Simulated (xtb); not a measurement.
xtb input (GFN2-xTB):

```bash
xtb mol.xyz --gfn 2 --sp --chrg 1 --uhf 1
```
mol.xyz:
```
6

C     -0.07275672     1.12916893     0.00212857
S     -0.04234019    -0.64860717    -0.00102657
H      1.30459006    -0.82487224    -0.00447189
H     -1.11267682     1.44681760     0.00510357
H      0.46310493     1.48883727     0.88953771
H      0.45896518     1.49191853    -0.88651564
```

Output:

```
-----------------------------------------------------------
     |                   =====================                   |
     |                           x T B                           |
     |                   =====================                   |
     |                         S. Grimme                         |
     |          Mulliken Center for Theoretical Chemistry        |
     |                    University of Bonn                     |
      -----------------------------------------------------------

   xtb is free software: you can redistribute it and/or modify it under
   the terms of the GNU Lesser General Public License as published by
   the Free Software Foundation, either version 3 of the License, or
   (at your option) any later version.

   xtb is distributed in the hope that it will be useful,
   but WITHOUT ANY WARRANTY; without even the implied warranty of
   MERCHANTABILITY or FITNESS FOR A PARTICULAR PURPOSE.  See the
   GNU Lesser General Public License for more details.

   Cite this work as:
   * C. Bannwarth, E. Caldeweyher, S. Ehlert, A. Hansen, P. Pracht,
     J. Seibert, S. Spicher, S. Grimme, WIREs Comput. Mol. Sci., 2020, 11,
     e01493. DOI: 10.1002/wcms.1493

   for GFN2-xTB:
   * C. Bannwarth, S. Ehlert and S. Grimme., J. Chem. Theory Comput., 2019,
     15, 1652-1671. DOI: 10.1021/acs.jctc.8b01176
   for GFN1-xTB:
   * S. Grimme, C. Bannwarth, P. Shushkov, J. Chem. Theory Comput., 2017,
     13, 1989-2009. DOI: 10.1021/acs.jctc.7b00118
   for GFN0-xTB:
   * P. Pracht, E. Caldeweyher, S. Ehlert, S. Grimme, ChemRxiv, 2019, preprint.
     DOI: 10.26434/chemrxiv.8326202.v1
   for GFN-FF:
   * S. Spicher and S. Grimme, Angew. Chem. Int. Ed., 2020, 59, 15665-15673.
     DOI: 10.1002/anie.202004239

   for ALPB and GBSA implicit solvation:
   * S. Ehlert, M. Stahn, S. Spicher, S. Grimme, J. Chem. Theory Comput.,
     2021, 17, 4250-4261. DOI: 10.1021/acs.jctc.1c00471

   for ddCOSMO and CPCM-X implicit solvation:
   * M. Stahn, S. Ehlert, S. Grimme, J. Phys. Chem. A,
     2023, XX, XXXX-XXXX. DOI: 10.1021/acs.jpca.3c04382

   for DFT-D4:
   * E. Caldeweyher, C. Bannwarth and S. Grimme, J. Chem. Phys., 2017,
     147, 034112. DOI: 10.1063/1.4993215
   * E. Caldeweyher, S. Ehlert, A. Hansen, H. Neugebauer, S. Spicher,
     C. Bannwarth and S. Grimme, J. Chem. Phys., 2019, 150, 154122.
     DOI: 10.1063/1.5090222
   * E. Caldeweyher, J.-M. Mewes, S. Ehlert and S. Grimme, Phys. Chem. Chem. Phys.
     2020, 22, 8499-8512. DOI: 10.1039/D0CP00502A

   for sTDA-xTB:
   * S. Grimme and C. Bannwarth, J. Chem. Phys., 2016, 145, 054103.
     DOI: 10.1063/1.4959605

   in the mass-spec context:
   * V. Asgeirsson, C. Bauer and S. Grimme, Chem. Sci., 2017, 8, 4879.
[...]
       ...                                ...                  ...
        17                          0.2717269               7.3941
      -------------------------------------------------------------
                  HL-Gap            0.2091075 Eh            5.6901 eV
             Fermi-level           -0.6024249 Eh          -16.3928 eV

 SCC (total)                   0 d,  0 h,  0 min,  0.009 sec
 SCC setup                      ...        0 min,  0.000 sec (  2.054%)
 Dispersion                     ...        0 min,  0.000 sec (  0.475%)
 classical contributions        ...        0 min,  0.000 sec (  0.272%)
 integral evaluation            ...        0 min,  0.001 sec (  6.166%)
 iterations                     ...        0 min,  0.007 sec ( 76.387%)
 molecular gradient             ...        0 min,  0.001 sec ( 12.124%)
 printout                       ...        0 min,  0.000 sec (  2.257%)

         :::::::::::::::::::::::::::::::::::::::::::::::::::::
         ::                     SUMMARY                     ::
         :::::::::::::::::::::::::::::::::::::::::::::::::::::
         :: total energy              -6.900977485253 Eh    ::
         :: gradient norm              0.010207028264 Eh/a0 ::
         :: HOMO-LUMO gap              5.690105397032 eV    ::
         ::.................................................::
         :: SCC energy                -6.967404273944 Eh    ::
         :: -> isotropic ES            0.117701098740 Eh    ::
         :: -> anisotropic ES         -0.006815643688 Eh    ::
         :: -> anisotropic XC          0.005764330177 Eh    ::
         :: -> dispersion             -0.001389626319 Eh    ::
         :: repulsion energy           0.066426788692 Eh    ::
         :: add. restraining           0.000000000000 Eh    ::
         :: total charge               1.000000000000 e     ::
         :::::::::::::::::::::::::::::::::::::::::::::::::::::

           -------------------------------------------------
          |                Property Printout                |
           -------------------------------------------------

    * Orbital Energies and Occupations

         #    Occupation            Energy/Eh            Energy/eV
      -------------------------------------------------------------
         1        2.0000           -0.9922743             -27.0012
         2        2.0000           -0.8365599             -22.7640
         3        2.0000           -0.7570287             -20.5998
         4        2.0000           -0.7342186             -19.9791
         5        2.0000           -0.7222205             -19.6526
         6        2.0000           -0.6952302             -18.9182
         7        1.0000           -0.6411923             -17.4477 (HOMO)
         8                         -0.4320848             -11.7576 (LUMO)
         9                         -0.3793956             -10.3239
        10                         -0.2660417              -7.2394
        11                         -0.2425288              -6.5995
        12                         -0.2401008              -6.5335
        13                         -0.0980602              -2.6684
        14                         -0.0165391              -0.4501
        15                         -0.0123014              -0.3347
        16                          0.0209612               0.5704
Note: The following floating-point exceptions are signalling: IEEE_DENORMAL
normal termination of xtb
        17                          0.2717269               7.3941
      -------------------------------------------------------------
                  HL-Gap            0.2091075 Eh            5.6901 eV
             Fermi-level           -0.6024249 Eh          -16.3928 eV

     #   Z          covCN         q      C6AA      α(0)
     1   6 C        3.744    -0.145    23.363     6.895
     2  16 S        1.894     0.426   124.870    18.808
     3   1 H        0.921     0.206     1.071     1.618
     4   1 H        0.925     0.155     1.356     1.821
     5   1 H        0.924     0.179     1.214     1.723
     6   1 H        0.924     0.179     1.214     1.723

 Mol. C6AA /au·bohr⁶  :        414.799145
 Mol. C8AA /au·bohr⁸  :      14223.397112
 Mol. α(0) /au        :         32.588667

Wiberg/Mayer (AO) data.
largest (>0.10) Wiberg bond orders for each atom

 ---------------------------------------------------------------------------
     #   Z sym  total        # sym  WBO       # sym  WBO       # sym  WBO
 ---------------------------------------------------------------------------
     1   6 C    3.931 --     2 S    1.182     4 H    0.960     6 H    0.891
                             5 H    0.891
     2  16 S    2.269 --     1 C    1.182     3 H    0.943
     3   1 H    0.958 --     2 S    0.943
     4   1 H    0.976 --     1 C    0.960
     5   1 H    0.966 --     1 C    0.891
     6   1 H    0.966 --     1 C    0.891
 ---------------------------------------------------------------------------

Topologies differ in total number of bonds
Writing topology from bond orders to xtbtopo.mol

molecular dipole:
                 x           y           z       tot (Debye)
 q only:        0.477       0.279      -0.001
   full:        0.588       0.334      -0.001       1.718
molecular quadrupole (traceless):
                xx          xy          yy          xz          yz          zz
 q only:       -0.534      -1.084       2.870      -0.006       0.012      -2.336
  q+dip:        0.341      -1.220       1.650      -0.008       0.009      -1.991
   full:       -0.061      -1.361       1.935      -0.007       0.010      -1.874

           -------------------------------------------------
          | TOTAL ENERGY               -6.900977485253 Eh   |
          | GRADIENT NORM               0.010207028264 Eh/α |
          | HOMO-LUMO GAP               5.690105397032 eV   |
           -------------------------------------------------

------------------------------------------------------------------------
------------------------------------------------------------------------
 total:
 SCF:
```
